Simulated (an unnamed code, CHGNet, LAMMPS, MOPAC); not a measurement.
## Rutile SnO₂, elastic constant C12

Reference value: 177 GPa (measured, temperature not stated, not corrected to a static lattice; as tabulated in Oses et al. (2018), arXiv:1811.08464).

Problem. What do ionic model grimes2000, PM7 semi-empirical Hartree-Fock (MOPAC), CHGNet 0.3.0, LDA, PBE, PBEsol, r²SCAN give, and how far is each from the reference?

Solution. 
```csv
level (code),value (GPa),cell (Å³/atom),difference (%)
"ionic model grimes2000 (shell model, LAMMPS)",270,11.63,+53
PM7 semi-empirical Hartree-Fock (MOPAC) (MOPAC),188,11.47,+6.2
CHGNet 0.3.0 (CHGNet),132,12.59,-25
LDA (unnamed code),179,11.86,+1.1
PBE (unnamed code),140,12.58,-21
PBEsol (unnamed code),161,12.18,-9.0
r²SCAN (unnamed code),174,12.09,-1.7
```

Leaving aside ionic model grimes2000, which can be fitted to such values or carry a doubt: The reference's temperature isn't stated, so close values are not ranked against it. Off by more than 25 % (a bound picked here): CHGNet 0.3.0 (-25 %).

The measured value isn't corrected to a static lattice, so vibrations enter the comparison.  PM7 semi-empirical Hartree-Fock (MOPAC): the method was fitted mainly to molecules. PM7 semi-empirical Hartree-Fock (MOPAC): the run uses a supercell at the zone centre in place of a k mesh. Each level is taken at its own relaxed cell. Cutoffs differ between the levels. The unnamed code's density-functional and Hartree–Fock values are scalar-relativistic unless marked +SOC, with PAW data made under PBE.

Empirical potentials (ionic model grimes2000) are fitted to chosen data, which need not cover the solid at hand: agreement can be built in, and what lay outside the fit can be far off. Machine-learned potentials (CHGNet 0.3.0) are trained on DFT data, which may include these solids.

Differences are worked out from the printed values.

The unnamed code is a first-principles code.
